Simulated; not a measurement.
In PBE+D3(BJ) in a plane-wave PAW code, Te in the trigonal Se type structure (P3_121) relaxes to a = 4.314 Å, c = 5.973 Å.

Electronic character: no gap, with almost no states at the Fermi level (zero-gap or semimetallic).

Measured, for comparison: gap (eV) 0.33 [compiled measured gap; temperature not stated; as given in Manish Kothakonda, Aaron D. Kaplan, Eric B. Isaacs et al., ACS Materials Au (2022), arXiv:2208.02841] against 0.00 (no spin–orbit coupling); V (Å³/atom) 33.30 [static lattice; 0 K; as given in K. Lejaeghere, V. Van Speybroeck, G. Van Oost et al., Critical reviews in solid state and materials sciences (2013), arXiv:1204.2733] against 32.09. The calculation is for a static lattice.

The cell was relaxed with PBE+D3(BJ) under the symmetry of its start. Spin–orbit coupling is left out wherever it is not named.

Potentials: the later of the program's two PAW sets.
